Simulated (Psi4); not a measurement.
**CO2 (carbon dioxide) at TPSSh/cc-pVTZ**

Aim: the vertical ionisation energy of CO2 (carbon dioxide) at TPSSh/cc-pVTZ, from 2 runs. 

The results are computed with Psi4 1.11.

**What was measured.**

NIST CCCBDB quotes, for the gas: vertical ionisation energy 13.78 eV.

How close the calculation comes is told below.

**1. Starting point**

CO2 has 3 atoms, charge 0, and is taken as a singlet. SMILES: `O=C=O`. The coordinates come from a PBE0-D4/def2-TZVP relaxation.

Bond lengths: O1–C2 1.157 Å, C2–O3 1.157 Å. Angles: O1–C2–O3 180.0°.

**2. Energy and gradient at TPSSh/cc-pVTZ**

File job.in:

```
memory 2200 mb

molecule mol {
  O      0.371620    -1.091900     0.088230
  C      0.000120     0.000050     0.000070
  O     -0.371750     1.091850    -0.088290
  units angstrom
  symmetry c1
}

set basis cc-pVTZ
set puream true
set e_convergence 1e-09
set d_convergence 1e-08
set scf_type pk
set dft_radial_points 99
set dft_spherical_points 590

e, wfn = gradient("tpssh", return_wfn=True)
oeprop(wfn, "WIBERG_LOWDIN_INDICES", "MULLIKEN_CHARGES", "MAYER_INDICES", title="TPSSH")
print_variables()
```

Run with:

```sh
$ psi4 -n 1 job.in job.out
```

job.out, shortened:

```text
[...]
  Running in c1 symmetry.
[...]
  Nuclear repulsion =   58.554711849314685
[...]
  Multiplicity = 1
[...]
  Nalpha       = 11
  Nbeta        = 11
[...]
    Number of basis functions: 90
[...]
   @RKS iter   1:  -188.52191136426188   -2.66265e-01   7.37268e-03 ADIIS/DIIS
[...]
   @RKS iter   9:  -188.65889276043421   -1.66267e-11   5.99358e-09 DIIS
[...]
    Orbital Energies [Eh]
    ---------------------
    Doubly Occupied:
       1A    -19.133122     2A    -19.133097     3A    -10.290526
       4A     -1.139358     5A     -1.098569     6A     -0.544257
       7A     -0.498688     8A     -0.498459     9A     -0.498459
      10A     -0.356158    11A     -0.356158
[...]
  @RKS Final Energy:  -188.65889276043421
   => Energetics <=
    Nuclear Repulsion Energy =             58.5547118493146854
    One-Electron Energy =                -373.3528468995056073
    Two-Electron Energy =                 146.5639207154740973
    DFT Exchange-Correlation Energy =     -20.4246784257173921
    Empirical Dispersion Energy =           0.0000000000000000
    VV10 Nonlocal Energy =                  0.0000000000000000
    Total Energy =                       -188.6588927604342132
[...]
 Multipole Moments:
 ------------------------------------------------------------------------------------
     Multipole            Electronic (a.u.)      Nuclear  (a.u.)        Total (a.u.)
 ------------------------------------------------------------------------------------
 L = 1.  Multiply by 2.5417464519 to convert [e a0] to [Debye]
 Dipole X            :          0.0001941           -0.0000006            0.0001935
 Dipole Y            :          0.0000830           -0.0000002            0.0000828
 Dipole Z            :         -0.0000000           -0.0000000           -0.0000000
 Magnitude           :                                                    0.0002105
[...]
  -Total Gradient:
     Atom            X                  Y                   Z
    ------   -----------------  -----------------  -----------------
       1       -0.005007116793     0.014669630144    -0.000000000000
       2        0.000049569464     0.000031779054    -0.000000000000
       3        0.004957542526    -0.014701410154     0.000000000000
[...]
  Mulliken Charges: (a.u.)
   Center  Symbol    Alpha    Beta     Spin     Total
       1     O     4.09086  4.09086  0.00000 -0.18172
       2     C     2.81829  2.81829  0.00000  0.36343
       3     O     4.09085  4.09085  0.00000 -0.18171
   Total alpha = 11.00000, Total beta = 11.00000, Total charge =  0.00000
  Mayer Bond Indices:
[...]
```

Wall time 45 s (1 thread of Intel Xeon at 2.50GHz (Skylake/Cascade Lake), shared host); peak memory 1.3 GiB.

**3. The doublet cation at the same level**

File job.inp:

```
memory 2200 mb

molecule m {
  1 2
  O      0.371620    -1.091900     0.088230
  C      0.000120     0.000050     0.000070
  O     -0.371750     1.091850    -0.088290
  units angstrom
  symmetry c1
}

set reference uks
set puream true
set e_convergence 1e-09
set d_convergence 1e-08
set scf_type pk
set dft_radial_points 99
set dft_spherical_points 590
set maxiter 100

e, wfn = gradient('tpssh/cc-pVTZ', return_wfn=True)
oeprop(wfn, 'LOWDIN_CHARGES', 'QUADRUPOLE', 'WIBERG_LOWDIN_INDICES')
```

Run with:

```sh
$ psi4 -n 1 job.inp job.out
```

job.out, shortened:

```text
[...]
  Running in c1 symmetry.
[...]
  Nuclear repulsion =   58.554711849314685
[...]
  Multiplicity = 2
[...]
  Nalpha       = 11
  Nbeta        = 10
[...]
    Number of basis functions: 90
[...]
   @UKS iter   1:  -188.12556410322421    1.30082e-01   3.56671e-03 DIIS/ADIIS
[...]
   @UKS iter  11:  -188.15961106938386   -1.01181e-11   6.59811e-09 DIIS
[...]
   @S^2 Observed:                7.748144403E-01
[...]
  @UKS Final Energy:  -188.15961106938386
   => Energetics <=
    Nuclear Repulsion Energy =             58.5547118493146854
    One-Electron Energy =                -364.8856341809482160
    Two-Electron Energy =                 138.2325250344131007
    DFT Exchange-Correlation Energy =     -20.0612137721634305
    Empirical Dispersion Energy =           0.0000000000000000
    VV10 Nonlocal Energy =                  0.0000000000000000
    Total Energy =                       -188.1596110693838568
[...]
  -Total Gradient:
     Atom            X                  Y                   Z
    ------   -----------------  -----------------  -----------------
       1       -0.012496979167     0.036805601831    -0.000000000000
       2        0.000015713989     0.000012718960    -0.000000000000
       3        0.012481268863    -0.036818318912     0.000000000000
[...]
 Multipole Moments:
 ------------------------------------------------------------------------------------
     Multipole            Electronic (a.u.)      Nuclear  (a.u.)        Total (a.u.)
 ------------------------------------------------------------------------------------
 L = 1.  Multiply by 2.5417464519 to convert [e a0] to [Debye]
 Dipole X            :          0.0002542           -0.0000006            0.0002536
 Dipole Y            :          0.0000795           -0.0000002            0.0000793
 Dipole Z            :          0.0000000           -0.0000000            0.0000000
 Magnitude           :                                                    0.0002657
 L = 2.  Multiply by 1.3450342976 to convert [e a0^2] to [Debye ang]
 Quadrupole XX       :        -16.6550592            7.8920049           -8.7630543
 Quadrupole XY       :         23.0398659          -23.2618525           -0.2219866
[...]
```

It took 70 s on 1 thread of Intel Xeon at 2.50GHz (Skylake/Cascade Lake), shared host; peak memory 1.3 GiB.

**4. Results**

Level: TPSSh/cc-pVTZ.

| quantity | value |
| --- | --- |
| singlet CO2: total energy | -188.65889 Eh |
| singlet CO2: dipole moment | 0.00 D |
| singlet CO2: HOMO energy | -9.69 eV |
| singlet CO2: LUMO energy | 0.60 eV |
| singlet CO2: HOMO–LUMO gap | 10.29 eV |
| singlet CO2: largest force on an atom | 0.798 eV/Å |
| doublet cation: total energy | -188.15961 Eh |
| doublet cation: HOMO energy (highest over α and β) | -19.55 eV |
| doublet cation: LUMO energy (lowest over α and β) | -17.45 eV |
| doublet cation: ⟨S²⟩ | 0.775 |
| doublet cation: largest force on an atom | 1.999 eV/Å |
| vertical ionisation energy (to the doublet cation) | 13.586 eV |

In words: The vertical ionisation energy comes to 13.59 eV (1311 kJ/mol). The largest force (singlet CO2) is 0.80 eV/Å: the shape isn't a stationary point for this species at this level. The negative HOMO energy of the first species, 9.69 eV, lies 3.89 eV below that difference. The measured vertical value is 13.78 eV (NIST CCCBDB): this level is 0.19 eV (1.4 %) too low.
